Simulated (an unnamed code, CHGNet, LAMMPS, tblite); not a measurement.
**Elastic constant C11 of wurtzite ZnO: levels of theory against measurement**

Reference value: 207 GPa (measured, temperature not stated, not corrected to a static lattice; as tabulated in Oses et al. (2018), arXiv:1811.08464).

What do ionic model lewis1985b, GFN1-xTB, CHGNet-r²SCAN, PBE, r²SCAN give, and how far is each from the reference?


| level (code) | value (GPa) | cell (Å³/atom) | difference (%) |
|---|---|---|---|
| ionic model lewis1985b (shell model, LAMMPS) | 237 | 11.47 | +14.5 |
| GFN1-xTB (tblite) | 66.4 | 15.51 | -68 |
| CHGNet-r²SCAN | 159 | 11.87 | -23 |
| PBE (unnamed code) | 188 | 12.32 | -9.2 |
| r²SCAN (unnamed code) | 210 | 11.81 | +1.4 |

Leaving aside ionic model lewis1985b (such potentials are often fitted to it): The reference's temperature isn't stated, so close values are not ranked against it. Off by more than 25 %, or 35 % on the side where a correction would as a rule narrow the miss (bounds picked here): GFN1-xTB (-68 %).

The reference isn't brought to a static lattice, while the calculations are for one, so the differences are not the levels' errors alone. A static lattice is as a rule stiffer than a warm one, by over a tenth in soft solids.  GFN1-xTB: the relaxed volume lies over a fifth from the starting cell. GFN1-xTB: the method was fitted mainly to molecules. GFN1-xTB: the run uses a supercell at the zone centre in place of a k mesh. Ionic model lewis1985b: the parameters are the set for octahedral cations, while zinc in wurtzite is tetrahedral. Each level is taken at its own relaxed cell. Cutoffs differ between the levels. The unnamed code's density-functional and Hartree–Fock values are scalar-relativistic unless marked +SOC, with PAW data made under PBE.

Empirical potentials (ionic model lewis1985b) are fitted to chosen data: where that held the value shown, agreement is built in, and what lay outside the fit can be far off. Machine-learned potentials (CHGNet-r²SCAN) are trained on DFT data: a solid inside that data is no test of them.

Differences are worked out from the printed values.

The unnamed code is a quantum-chemistry and plane-wave program.
